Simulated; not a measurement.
# YSe: competing structures

Theory: DFT PBE, scalar-relativistic, plane waves, PAW. All cells share a 420 eV cutoff and Γ-centred k meshes spaced at most 0.3 Å⁻¹ (0.19 for metals, 2π included).

These are static lattice energies at zero pressure. Larger cells and other orderings weren't all tried, so the list isn't exhaustive. The k mesh leaves about 4 meV/atom of noise in metals. No run is spin-polarised.

```csv
#,started from,space group,atoms,V (Å³/atom),ΔE (meV/atom),gap on mesh (eV)
1,database cell,Fm-3m (No. 225),2,24.0,0,0.00
2,nickel arsenide type,P6_3/mmc (No. 194),4,24.5,54,0.00
```

The lowest structure: Space group Fm-3m (No. 225), cubic, a = 5.770 Å. Y is coordinated by 6 Se at 2.88 Å; Se has 6 Y at 2.88 Å. Its energy against the elements is -1.78 eV/atom. Formation energies are uncorrected and refer to the lowest elemental structures computed at the same level.

Space group Fm-3m (No. 225). a = 5.770 Å, b = 5.770 Å, c = 5.770 Å, α = 90.00°, β = 90.00°, γ = 90.00°
```
atom  site  symmetry       x       y       z
   Y    4b      m-3m  0.5000  0.0000  0.0000
  Se    4a      m-3m  0.0000  0.0000  0.0000
```

The second: Space group P6_3/mmc (No. 194), hexagonal, a = 3.940 Å, c = 7.286 Å. Y is coordinated by 6 Se at 2.91 Å; around Se lie 6 Y at 2.91 Å.

Cost: 11 of the runs behind this (inputs of 2 to 6 atoms) needed 7.2 s to 2.8 min of wall time each (median 13 s), on 1 to 2 threads of various Arm Neoverse and Intel Xeon processors (where recorded). Some hosts were shared with other jobs. The program was a development build.
